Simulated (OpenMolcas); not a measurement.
**M06-2X/ANO-RCC-VDZP (sfX2C) run of SiS (SMILES [Si-]#[S+])**

Aim: the vertical ionisation energy of SiS at M06-2X/ANO-RCC-VDZP (sfX2C), from 2 runs. 

The results are computed with OpenMolcas 26.06.

**The experiment to reproduce.**

From NIST CCCBDB, for the gas: dipole moment 1.73 D.

The runs below are set against these values where they give the same quantity.

### 1 The system as given

The species is SiS (2 atoms), meant as a singlet with charge 0. SMILES: `[Si-]#[S+]`. Geometry: the measured bond length.

Bond lengths: Si1–S2 1.929 Å.

### 2 Energy and forces at M06-2X/ANO-RCC-VDZP (sfX2C)

The input, geom.xyz:

```xyz
2

Si     0.000000     0.000000     0.000000
S      0.000000     0.000000     1.929321
```

The input, job.inp:

```
>>> EXPORT MOLCAS_PRINT=2
&GATEWAY
COORD
geom.xyz
BASIS
ANO-RCC-VDZP
GROUP
NoSym
RX2C
&SEWARD
EXPERT
&SCF
KSDFT
M062X
PRORBITALS
0
&ALASKA
```

Launch:

```bash
export MOLCAS_MEM=1860
pymolcas job.inp > job.log
```

The program printed, cut to the lines that bear on the results:

```text
--- Start Module: gateway ---
[...]
--- Stop Module: gateway /rc=_RC_ALL_IS_WELL_ ---
[...]
 ###    WARNING:  EXPERT option is ON!                                       ###
 ###############################################################################
               SEWARD will generate:
[...]
      Basis functions           36
[...]
--- Start Module: scf ---
[...]
       Convergence after  10 Iterations
[...]
::    Total KS-DFT energy                            -689.3989751050
[...]
      Total spin, S                                     0.0000000000
[...]
      Total electronic charge=   30.000000
      Total            charge=   -0.000000
[...]
      Dipole Moment (debye):
      Origin of the operator (angstrom)=    0.0000    0.0000    1.0289
                   X= -1.2287E-13               Y= -7.8426E-14               Z= -1.9185E+00           Total=  1.9185E+00
      Quadrupole Moment (debye*angstrom):
[...]
--- Stop Module: scf /rc=_RC_ALL_IS_WELL_ ---
[...]
--- Start Module: alaska ---
[...]
 *              Molecular gradients               *
 **************************************************
  Irreducible representation: a
 ------------------------------------------------------------------------------------------
                              X                       Y                       Z
 ------------------------------------------------------------------------------------------
  SI1               5.26972171344207E-15   -1.56535284135734E-14    5.19334277482386E-03
  S2               -5.26668266510674E-15    1.56504045560639E-14   -5.19334277480255E-03
 ------------------------------------------------------------------------------------------
--- Stop Module: alaska /rc=_RC_ALL_IS_WELL_ ---
[...]
```

It took 6.6 s on 1 thread of Arm Neoverse V1, shared host; peak memory 0.38 GiB.

### 3 The doublet cation, same level

geom.xyz is that of step 2.

The input, job.input:

```
* SSi Kohn-Sham DFT
&GATEWAY
Coord=geom.xyz
Basis=ANO-RCC-VDZP
Group=NoSym
RX2C
&SEWARD
Expert
&SCF
UHF
Charge=1
Spin=2
KSDFT=M062X
PrOrbitals=0
&ALASKA
```

Launch:

```bash
export MOLCAS_MEM=1860
pymolcas job.input > job.log
```

The program printed, cut to the lines that bear on the results:

```text
--- Start Module: gateway ---
[...]
--- Stop Module: gateway /rc=_RC_ALL_IS_WELL_ ---
[...]
 ###    WARNING:  EXPERT option is ON!                                       ###
 ###############################################################################
               SEWARD will generate:
[...]
      Basis functions           36
[...]
--- Start Module: scf ---
[...]
       Convergence after  18 Iterations
[...]
::    Total KS-DFT energy                            -689.0131635375
[...]
      Total spin, S                                     0.5052000037
[...]
      Total electronic charge=   29.000000
      Total            charge=    1.000000
[...]
      Dipole Moment (debye):
      Origin of the operator (angstrom)=    0.0000    0.0000    1.0289
                   X= -2.1273E-13               Y= -6.2161E-13               Z= -3.8759E+00           Total=  3.8759E+00
      Center of Charge (angstrom)
[...]
--- Stop Module: scf /rc=_RC_ALL_IS_WELL_ ---
[...]
--- Start Module: alaska ---
[...]
 *              Molecular gradients               *
 **************************************************
  Irreducible representation: a
 ------------------------------------------------------------------------------------------
                              X                       Y                       Z
 ------------------------------------------------------------------------------------------
  SI1               2.99062263059518E-15   -4.70093957994010E-15   -7.02618715407404E-02
  S2               -2.99041256642416E-15    4.70179995365638E-15    7.02618715407404E-02
 ------------------------------------------------------------------------------------------
--- Stop Module: alaska /rc=_RC_ALL_IS_WELL_ ---
[...]
```

Wall time 8.4 s (1 thread of Arm Neoverse V1, shared host); peak memory 0.38 GiB.

### 4 Results

At M06-2X/ANO-RCC-VDZP (sfX2C):

```
                                          quantity          value
                         singlet SiS: total energy  -689.39898 Eh
                        singlet SiS: dipole moment         1.92 D
                          singlet SiS: HOMO energy       -9.05 eV
                          singlet SiS: LUMO energy       -1.44 eV
                        singlet SiS: HOMO–LUMO gap        7.61 eV
             singlet SiS: largest force on an atom     0.267 eV/Å
                      doublet cation: total energy  -689.01316 Eh
doublet cation: HOMO energy (highest over α and β)      -16.11 eV
 doublet cation: LUMO energy (lowest over α and β)      -11.81 eV
                              doublet cation: ⟨S²⟩          0.760
vertical ionisation energy (to the doublet cation)      10.498 eV
```

In words: This program's gradients are faulty for this kind of reference, so any forces in the log (doublet cation) can't be trusted; the energy can. The vertical ionisation energy comes to 10.50 eV (1013 kJ/mol). The largest force (singlet SiS) is 0.27 eV/Å: the shape isn't a stationary point for this species at this level. The negative HOMO energy of the first species, 9.05 eV, lies 1.45 eV below that difference. At M06-2X/ANO-RCC-VDZP: Experiment gives 1.73 D for the dipole moment (NIST CCCBDB), so the computed value is 0.19 D (11 %) too high.
